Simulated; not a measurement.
**Property card for PbO2**

PbO2:
```cif
data_O4Pb2
_chemical_formula_sum 'Pb2 O4'
_space_group_name_H-M_alt 'P42/mnm'
_space_group_IT_number 136
_space_group_name_Hall '-P 4n 2n'
_cell_length_a 4.98725
_cell_length_b 4.98725
_cell_length_c 3.40246
_cell_angle_alpha 90.000
_cell_angle_beta 90.000
_cell_angle_gamma 90.000
loop_
_atom_site_label
_atom_site_type_symbol
_atom_site_symmetry_multiplicity
_atom_site_Wyckoff_symbol
_atom_site_fract_x
_atom_site_fract_y
_atom_site_fract_z
_atom_site_occupancy
Pb1 Pb 2 a 0.00000 0.00000 0.00000 1
O1 O 4 f 0.30730 0.30730 0.00000 1
```

Space group P4_2/mnm (No. 136), rutile; conventional cell a = b = 4.987 Å, c = 3.402 Å, α = β = γ = 90.00°.

Method: the unnamed program at the r²SCAN level (PAW). Geometry: relaxed at this level of theory. Other levels are named where they apply.

### Cell and energy

```yaml
volume_per_atom: 14.10 Å³
density: 9.39 g/cm³
Formation energy from the elements (no fitted shifts): -0.94 eV/atom
```

### Electronic structure

```yaml
electronic_character: metallic (no gap)
Density of states at the Fermi level: 0.04 states/eV per atom (mean over ±0.08 eV)
```

Measured values beside these (the calculation is for a static lattice, so differences also hold thermal and zero-point effects unless the basis says static lattice):

| quantity | measured | r²SCAN | basis and source |
|---|---|---|---|
| a (Å) | 4.958 | 4.987 | room temperature; as given in Zenji Hiroi, Progress in Solid State Chemistry (2015), arXiv:1503.02262 |
| c (Å) | 3.388 | 3.402 | room temperature; as given in Zenji Hiroi, Progress in Solid State Chemistry (2015), arXiv:1503.02262 |
| ΔH_f (eV/atom) | -0.95 | -0.94 | room temperature; 298 K; as given in arXiv:1811.08952 |

Symmetry was held in the r²SCAN relaxation. A small band overlap can be real or an error of a semilocal functional. The references are the lowest solids computed at this level, not always the standard phases (solids in place of the gases). Spin–orbit coupling is left out wherever it is not named.

Potentials: the later of the program's two PAW sets.
